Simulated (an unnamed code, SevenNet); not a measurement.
Rock-salt SnTe (cubic form, which distorts at low temperature), enthalpy of formation

Reference value: -0.315 ± 0.004 eV/atom (measured, 298 K, copied from a table, unchecked, not corrected to a static lattice; as tabulated in Wang et al. (2021), doi:10.1038/s41598-021-94550-5).

Problem. What do SevenNet-0, LDA, PBE, PBE-D3(BJ), PBE-D4, r²SCAN-D4, PBE0 give, and how far is each from the reference?

Solution. 
```tsv
level (code)	value (eV/atom)	difference (eV/atom)
SevenNet-0	-0.329	-0.014
LDA (unnamed code)	-0.272	+0.043
PBE (unnamed code)	-0.308	+0.007
PBE-D3(BJ) (unnamed code)	-0.289	+0.026
PBE-D4 (unnamed code)	-0.288	+0.027
r²SCAN-D4 (unnamed code)	-0.322	-0.007
PBE0 (unnamed code)	-0.331	-0.016
```

Any of these levels can be the nearest once the reference is moved by up to 0.100 eV/atom (a margin picked here for doubts on the reference and the settings, and for temperature and zero-point motion) and values within 0.010 eV/atom count as equal.

The reference isn't brought to a static lattice, while the calculations are for one, so the differences are not the levels' errors alone.  Density-functional levels without +SOC have no spin–orbit coupling, which shifts binding energies of heavy elements. LDA, PBE, PBE-D3(BJ), PBE-D4, r²SCAN-D4, PBE0: symmetry holds this phase in the static calculation, where it need not be a minimum. PBE-D3(BJ), PBE-D4: a distance lies near a switch of the dispersion term, which can move the cell. Each level is taken at its own relaxed cell. The unnamed code's density-functional and Hartree–Fock values are scalar-relativistic unless marked +SOC, with PAW data made under PBE.

Machine-learned potentials (SevenNet-0) are trained on DFT data: a solid inside that data is no test of them.

Differences are worked out from the printed values.

The unnamed code is a program for electronic structure.
